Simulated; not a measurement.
# B2HF (quintet): one geometry, many settings

What do other methods and options give for B2HF (quintet) at this geometry, and how long do they take?

Method: the settings change from run to run; program: unnamed code, Gaussian basis.

28 further runs of the same task are left out: 12 that didn't finish, 16 set aside as unsound or not needed.

## Step 1: The system

The geometry is a PBE0/def2-TZVP stationary point (not a proven minimum) of the parent state, kept for this charge and spin.

4 atoms, charge 0, spin multiplicity 5.

Atoms are counted from 1 here; the program's logs count them from 0.

Bond lengths: B1–B2 1.633 Å, B2–F3 1.328 Å, B2–H4 1.205 Å. Angles: B1–B2–F3 125.5°, B1–B2–H4 114.3°, F3–B2–H4 120.2°.

As a file:

```xyz
4

B     0.0000   -0.2860    1.6155
B     0.0000    0.4445    0.1548
F     0.0000   -0.1777   -1.0181
H     0.0000    1.6488    0.2021
```

## Step 2: MP2 on UHF/6-31G

in.yaml

```yaml
crystal:
  periodic: [false, false, false]
  atoms:
    - {symbol: B, position_ang: [0.000000, -0.285996, 1.615495]}
    - {symbol: B, position_ang: [0.000000, 0.444539, 0.154784]}
    - {symbol: F, position_ang: [0.000000, -0.177695, -1.018097]}
    - {symbol: H, position_ang: [0.000000, 1.648828, 0.202133]}
basis:
  gaussian: {orbitals: 6-31G, fitting: {mean_field: def2-universal-jkfit}}
magnetization: {spin_polarized: true, initial_magnetization: 4}
correlation: {method: mp2, electrons: outside_noble_gas}
scf: {lower_state_search: light}
```

Run with:

```console
dft run in.yaml --threads 1 --pin off --events-out ev --progress --plain --max-ram 2393MiB
```

Log:

```text
Functional definition: HF
  name "HF"
  cite "Fock, Z. Phys. 61, 126 (1930) doi:10.1007/BF01340294"
  parent pbe
  exchange = exact_x
  correlation = 0
245 factors; integrals over basis functions are off by at most 5.0e-2 eV
mean field evaluation 1: about -4054.3969 eV, gradient 1.2e1 eV
mean field evaluation 2: about -4056.3700 eV, gradient 6.0e0 eV
mean field evaluation 4: about -4057.1888 eV, gradient 2.6e0 eV
mean field evaluation 8: about -4057.5573 eV, gradient 2.3e-1 eV
mean field -4057.56053578 eV, -149.1125993767 hartree, gradient 4.5e-6 eV, S^2 6.008191; 0 other end points of the search recorded, 0 dependent functions left out
3 core orbitals not correlated: weight in the atoms' cores, before any rotation towards them, 1.000 or more for the frozen orbitals, at most 0.000 for the correlated occupied ones
reference -4057.56053578 eV, -149.1125993767 hartree; 9, 5 occupied and 17, 21 virtual orbitals, 245 factors
second order -5.09654101 eV of doubles, -0.00000000 eV of singles
Total energy: -4062.65707679 eV, -149.2998938043 hartree
```

It took 0.82 s on 1 thread of Intel Xeon at 2.50GHz, shared host.

From the report: ⟨S²⟩ of the determinant 6.008 (pure quintet: 6.00).

## Step 3: BCCD(T)/cc-pVDZ

in.yaml

```yaml
crystal:
  periodic: [false, false, false]
  atoms:
    - {symbol: B, position_ang: [0.000000, -0.285996, 1.615495]}
    - {symbol: B, position_ang: [0.000000, 0.444539, 0.154784]}
    - {symbol: F, position_ang: [0.000000, -0.177695, -1.018097]}
    - {symbol: H, position_ang: [0.000000, 1.648828, 0.202133]}
basis:
  gaussian: {orbitals: cc-pVDZ}
magnetization: {spin_polarized: false, initial_magnetization: 4}
hamiltonian: {xc: {name: PBE0}}
correlation: {method: bccd_t, electrons: outside_noble_gas}
scf: {lower_state_search: light}
output: {forces: true}
```

The command is unchanged.

Log, shortened:

```text
Functional definition: PBE0
  name "PBE0"
  cite "Adamo & Barone, J. Chem. Phys. 110, 6158 (1999) doi:10.1063/1.478522"
  cite "Perdew, Burke & Ernzerhof, Phys. Rev. Lett. 77, 3865 (1996) doi:10.1103/PhysRevLett.77.3865"
  parent pbe
[...]
435 factors; integrals over basis functions are off by at most 1.0e-3 eV
[...]
mean field -4073.70880975 eV, -149.7060374992 hartree, gradient 1.9e-6 eV, S^2 6.000000; 0 other end points of the search recorded, 0 dependent functions left out
[...]
3 core orbitals not correlated: weight in the atoms' cores, before any rotation towards them, 1.000 or more for the frozen orbitals, at most 0.000 for the correlated occupied ones
reference -4058.48523008 eV, -149.1465812652 hartree; 9, 5 occupied and 35, 39 virtual orbitals, 435 factors
second order -8.57339233 eV of doubles, -0.40781257 eV of singles
cycle   1  -8.65242488 eV  change    3.1e-1 eV  update   1.1e-1
[...]
cycle  15  -9.05112355 eV  change    2.3e-6 eV  update   1.2e-6
perturbative correction -0.26318174 eV, -0.0096717505 hartree
[...]
Total energy: -4067.79953536 eV, -149.4888756711 hartree
Atom 0 at     0.000000    -0.285996     1.615495 Å, force     0.000000    -0.130498     1.155084 eV/Å
Atom 1 at     0.000000     0.444539     0.154784 Å, force     0.000000    -1.091385    -1.568372 eV/Å
Atom 2 at     0.000000    -0.177695    -1.018097 Å, force     0.000000     0.163088    -0.007852 eV/Å
Atom 3 at     0.000000     1.648828     0.202133 Å, force     0.000000     1.058795     0.421140 eV/Å
Dipole moment:    -0.000000     0.323731    -0.276596 e Å
```

Wall time 33 s (1 thread of Intel Xeon at 2.50GHz, shared host).

From the report: correlation -9.3143 eV; largest double amplitude 0.06.

## Step 4: MP2 on UHF/cc-pVDZ

in.yaml

```yaml
crystal:
  periodic: [false, false, false]
  atoms:
    - {symbol: B, position_ang: [0.000000, -0.285996, 1.615495]}
    - {symbol: B, position_ang: [0.000000, 0.444539, 0.154784]}
    - {symbol: F, position_ang: [0.000000, -0.177695, -1.018097]}
    - {symbol: H, position_ang: [0.000000, 1.648828, 0.202133]}
basis:
  gaussian: {orbitals: cc-pVDZ}
magnetization: {spin_polarized: true, initial_magnetization: 4}
correlation: {method: mp2, electrons: valence}
scf: {lower_state_search: off}
```

Launched as before.

Log, shortened:

```text
Functional definition: HF
  name "HF"
  cite "Fock, Z. Phys. 61, 126 (1930) doi:10.1007/BF01340294"
  parent pbe
[...]
435 factors; integrals over basis functions are off by at most 1.0e-3 eV
[...]
mean field -4059.20983261 eV, -149.1732099172 hartree, gradient 8.7e-6 eV, S^2 6.009202; 0 other end points of the search recorded, 0 dependent functions left out
3 core orbitals not correlated: weight in the atoms' cores, before any rotation towards them, 1.000 or more for the frozen orbitals, at most 0.000 for the correlated occupied ones
reference -4059.20983261 eV, -149.1732099172 hartree; 9, 5 occupied and 35, 39 virtual orbitals, 435 factors
second order -7.76794107 eV of doubles, -0.00000000 eV of singles
Total energy: -4066.97777368 eV, -149.4586764862 hartree
Checks for a lower state left out: stability, starts, cluster_reference, orbital_swaps, neighbouring_geometries, increment
```

Wall time 1.4 s (1 thread of Intel Xeon at 2.50GHz, shared host).

From the report: ⟨S²⟩ of the determinant 6.009 (pure quintet: 6.00).

## Step 5: BCCD(T) on UHF/cc-pVDZ

in.yaml, as its differences from that of step 4:

```diff
@@ -10,3 +10,3 @@
 magnetization: {spin_polarized: true, initial_magnetization: 4}
-correlation: {method: mp2, electrons: valence}
-scf: {lower_state_search: off}
+correlation: {method: bccd_t, electrons: outside_noble_gas, diis_vectors: 2}
+output: {forces: true}
```

Same command.

Log, shortened:

```text
Functional definition: HF
  name "HF"
  cite "Fock, Z. Phys. 61, 126 (1930) doi:10.1007/BF01340294"
  parent pbe
[...]
435 factors; integrals over basis functions are off by at most 1.0e-3 eV
[...]
mean field -4059.20983261 eV, -149.1732099172 hartree, gradient 8.7e-6 eV, S^2 6.009202; 1 other end points of the search recorded, 0 dependent functions left out
determinant -4059.20983261 eV, -149.1732099172 hartree, with singles and doubles -4067.60214951 eV, -149.4816218749 hartree
determinant -4055.83443539 eV, -149.0491663573 hartree, with singles and doubles -4064.27604947 eV, -149.3593899527 hartree
3 core orbitals not correlated: weight in the atoms' cores, before any rotation towards them, 1.000 or more for the frozen orbitals, at most 0.000 for the correlated occupied ones
reference -4059.20983261 eV, -149.1732099172 hartree; 9, 5 occupied and 35, 39 virtual orbitals, 435 factors
second order -7.76794107 eV of doubles, -0.00000000 eV of singles
cycle   1  -8.36115298 eV  change    3.1e-2 eV  update   2.2e-2
[...]
cycle  16  -8.36117845 eV  change    4.9e-8 eV  update   1.7e-6
perturbative correction -0.26293473 eV, -0.0096626732 hartree
[...]
Total energy: -4067.83394580 eV, -149.4901402312 hartree
Atom 0 at     0.000000    -0.285996     1.615495 Å, force    -0.000000    -0.129255     1.153414 eV/Å
Atom 1 at     0.000000     0.444539     0.154784 Å, force     0.000000    -1.091882    -1.570913 eV/Å
Atom 2 at     0.000000    -0.177695    -1.018097 Å, force    -0.000000     0.163841    -0.004878 eV/Å
Atom 3 at     0.000000     1.648828     0.202133 Å, force     0.000000     1.057296     0.422378 eV/Å
Dipole moment:    -0.000000     0.323649    -0.276552 e Å
```

Run time: 32 s. Hardware: 1 thread of Intel Xeon at 2.50GHz, shared host.

From the report: ⟨S²⟩ of the determinant 6.009 (pure quintet: 6.00); correlation -8.6241 eV; largest double amplitude 0.06.

## Step 6: CCSD(T) on ROHF/STO-3G

in.yaml

```yaml
crystal:
  periodic: [false, false, false]
  atoms:
    - {symbol: B, position_ang: [0.000000, -0.285996, 1.615495]}
    - {symbol: B, position_ang: [0.000000, 0.444539, 0.154784]}
    - {symbol: F, position_ang: [0.000000, -0.177695, -1.018097]}
    - {symbol: H, position_ang: [0.000000, 1.648828, 0.202133]}
basis:
  gaussian: {orbitals: STO-3G}
magnetization: {spin_polarized: false, initial_magnetization: 4}
correlation: {method: ccsd_t, electrons: all}
```

Launched as before.

Log, shortened:

```text
Functional definition: HF
  name "HF"
  cite "Fock, Z. Phys. 61, 126 (1930) doi:10.1007/BF01340294"
  parent pbe
[...]
212 factors; integrals over basis functions are off by at most 2.1e-4 eV
[...]
mean field -4002.13627263 eV, -147.0757952739 hartree, gradient 5.9e-6 eV, S^2 6.000000; 6 other end points of the search recorded, 0 dependent functions left out
[...]
determinant -4002.13627263 eV, -147.0757952739 hartree, with singles and doubles -4004.64845732 eV, -147.1681163582 hartree
determinant -3999.37030881 eV, -146.9741479782 hartree, with singles and doubles -4001.25354344 eV, -147.0433555744 hartree
determinant -3998.97619630 eV, -146.9596646106 hartree, with singles and doubles -4001.33183437 eV, -147.0462327128 hartree
reference -4002.13627263 eV, -147.0757952739 hartree; 12, 8 occupied and 4, 8 virtual orbitals, 212 factors
second order -1.88362561 eV of doubles, -0.02593334 eV of singles
cycle   1  -2.51278049 eV  change   -6.0e-4 eV  update   3.0e-3
[...]
cycle   8  -2.51640294 eV  change   -6.1e-6 eV  update   1.6e-5
perturbative correction -0.19121517 eV, -0.0070270280 hartree
Total energy: -4004.84389075 eV, -147.1752984042 hartree
```

It took 4.7 s on 1 thread of Intel Xeon at 2.50GHz, shared host.

From the report: correlation -2.7076 eV; T1 0.036; largest double amplitude 0.10.

## Step 7: CCSD on UHF/cc-pVDZ

in.yaml, as its differences from that of step 6:

```diff
@@ -8,4 +8,5 @@
 basis:
-  gaussian: {orbitals: STO-3G}
-magnetization: {spin_polarized: false, initial_magnetization: 4}
-correlation: {method: ccsd_t, electrons: all}
+  gaussian: {orbitals: cc-pVDZ, point_charges: [{charge: -0.50, position_ang: [3.262, 0.460, -0.349]}]}
+magnetization: {spin_polarized: true, initial_magnetization: 4}
+correlation: {method: ccsd, electrons: all}
+scf: {omitted_lower_state_checks: [cluster_reference]}
```

Same command.

Log, shortened:

```text
Functional definition: HF
  name "HF"
  cite "Fock, Z. Phys. 61, 126 (1930) doi:10.1007/BF01340294"
  parent pbe
[...]
435 factors; integrals over basis functions are off by at most 1.0e-3 eV
[...]
mean field -4059.36711592 eV, -149.1789899722 hartree, gradient 8.7e-6 eV, S^2 6.009373; 1 other end points of the search recorded, 0 dependent functions left out
reference -4059.36711592 eV, -149.1789899722 hartree; 12, 8 occupied and 35, 39 virtual orbitals, 435 factors
second order -7.89752448 eV of doubles, -0.00000000 eV of singles
cycle   1  -8.09587179 eV  change   -2.0e-1 eV  update   9.4e-2
[...]
cycle  12  -8.51791248 eV  change   -2.1e-5 eV  update   2.2e-5
Total energy: -4067.88502840 eV, -149.4920174821 hartree
Checks for a lower state left out: cluster_reference
```

Run time: 7 s. Hardware: 1 thread of Intel Xeon at 2.50GHz, shared host.

From the report: ⟨S²⟩ of the determinant 6.009 (pure quintet: 6.00); correlation -8.5179 eV; T1 0.030; largest double amplitude 0.06.

## Step 8: CASCI(4,6)/6-31G

in.yaml

```yaml
crystal:
  periodic: [false, false, false]
  atoms:
    - {symbol: B, position_ang: [0.000000, -0.285996, 1.615495]}
    - {symbol: B, position_ang: [0.000000, 0.444539, 0.154784]}
    - {symbol: F, position_ang: [0.000000, -0.177695, -1.018097]}
    - {symbol: H, position_ang: [0.000000, 1.648828, 0.202133]}
basis:
  gaussian: {orbitals: 6-31G}
magnetization: {spin_polarized: false, initial_magnetization: 4}
correlation: {active_space: {window: {electrons: 4, orbitals: 6}, fixed_orbitals: true}}
output: {forces: true}
```

Launched as before.

Log, shortened:

```text
Functional definition: HF
  name "HF"
  cite "Fock, Z. Phys. 61, 126 (1930) doi:10.1007/BF01340294"
  parent pbe
[...]
359 factors; integrals over basis functions are off by at most 2.6e-4 eV
[...]
mean field -4057.48180001 eV, -149.1097058903 hartree, gradient 5.0e-6 eV, S^2 6.000000; 0 other end points of the search recorded, 0 dependent functions left out
reference -4057.48180001 eV, -149.1097058903 hartree; 12, 8 occupied and 17, 21 virtual orbitals, 359 factors
state -4057.48705492 eV, -149.1098990049 hartree
[...]
Total energy: -4057.48705492 eV, -149.1098990049 hartree
Atom 0 at     0.000000    -0.285996     1.615495 Å, force    -0.000000    -0.571245     1.774438 eV/Å
Atom 1 at     0.000000     0.444539     0.154784 Å, force     0.000000     1.347355    -1.863713 eV/Å
Atom 2 at     0.000000    -0.177695    -1.018097 Å, force     0.000000    -0.512531    -0.516286 eV/Å
Atom 3 at     0.000000     1.648828     0.202133 Å, force    -0.000000    -0.263578     0.605561 eV/Å
Dipole moment:     0.000000     0.353665    -0.090447 e Å
```

Run time: 1.9 s. Hardware: 1 thread of Intel Xeon at 2.50GHz, shared host.

From the report: 8 determinants; active occupations 1.00, 1.00, 1.00, 1.00, 0.00, 0.00.

## Step 9: CCSD on ROHF/cc-pVDZ

in.yaml, as its differences from that of step 8:

```diff
@@ -8,5 +8,4 @@
 basis:
-  gaussian: {orbitals: 6-31G}
+  gaussian: {orbitals: cc-pVDZ}
 magnetization: {spin_polarized: false, initial_magnetization: 4}
-correlation: {active_space: {window: {electrons: 4, orbitals: 6}, fixed_orbitals: true}}
-output: {forces: true}
+correlation: {method: ccsd, electrons: outside_noble_gas, diis_vectors: 12}
```

Launched as before.

Log, shortened:

```text
Functional definition: HF
  name "HF"
  cite "Fock, Z. Phys. 61, 126 (1930) doi:10.1007/BF01340294"
  parent pbe
[...]
435 factors; integrals over basis functions are off by at most 1.0e-3 eV
[...]
mean field -4059.12362466 eV, -149.1700418333 hartree, gradient 3.1e-6 eV, S^2 6.000000; 0 other end points of the search recorded, 0 dependent functions left out
[...]
3 core orbitals not correlated: weight in the atoms' cores, before any rotation towards them, 1.000 or more for the frozen orbitals, at most 0.000 for the correlated occupied ones
reference -4059.12362466 eV, -149.1700418333 hartree; 9, 5 occupied and 35, 39 virtual orbitals, 435 factors
second order -7.77827836 eV of doubles, -0.04502998 eV of singles
cycle   1  -8.02732455 eV  change   -2.0e-1 eV  update   9.7e-2
[...]
cycle  13  -8.48144642 eV  change   -1.2e-6 eV  update   9.3e-6
Total energy: -4067.60507108 eV, -149.4817292403 hartree
```

It took 8.5 s on 1 thread of Intel Xeon at 2.50GHz, shared host.

From the report: correlation -8.4814 eV; T1 0.042; largest double amplitude 0.06.

## Step 10: The runs in one table

Where basis and cores are those of an earlier UCCSDT(Q)/cc-pVDZ run (-4067.8788 eV), and the state is the same kind, the miss against it is given.

| level | correlated | functions | energy (eV) | from UCCSDT(Q) (meV) | time |
| --- | --- | --- | --- | --- | --- |
| MP2 on UHF/6-31G | outside noble gas | 29 | -4062.6571 |  | 0.82 s |
| BCCD(T)/cc-pVDZ (on PBE0 orbitals) | outside noble gas | 47 | -4067.7995 | 79.2 | 33 s |
| MP2 on UHF/cc-pVDZ | valence | 47 | -4066.9778 | 901.0 | 1.4 s |
| BCCD(T) on UHF/cc-pVDZ | outside noble gas | 47 | -4067.8339 | 44.8 | 32 s |
| CCSD(T) on ROHF/STO-3G | all | 16 | -4004.8439 |  | 4.7 s |
| CCSD on UHF/cc-pVDZ (beside a point charge) | all | 47 | -4067.8850 |  | 7 s |
| CASCI(4,6)/6-31G |  | 29 | -4057.4871 |  | 1.9 s |
| CCSD on ROHF/cc-pVDZ | outside noble gas | 47 | -4067.6051 | 273.7 | 8.5 s |

## Step 11: Summary of results

| quantity | value |
| --- | --- |
| runs | 8 |
| quickest | MP2 on UHF/6-31G, 0.82 s |
| slowest | BCCD(T)/cc-pVDZ (on PBE0 orbitals), 33 s |

What this shows: Total energies in different bases, with other cores or another treatment of relativity can't be set against each other. BCCD(T)/cc-pVDZ (on PBE0 orbitals) took 40 times as long as MP2 on UHF/6-31G; the jobs differ in more than the method. Among the correlated runs with a miss given, it spans +45 to +901 meV. Cores frozen from Kohn-Sham orbitals shift the total energy.
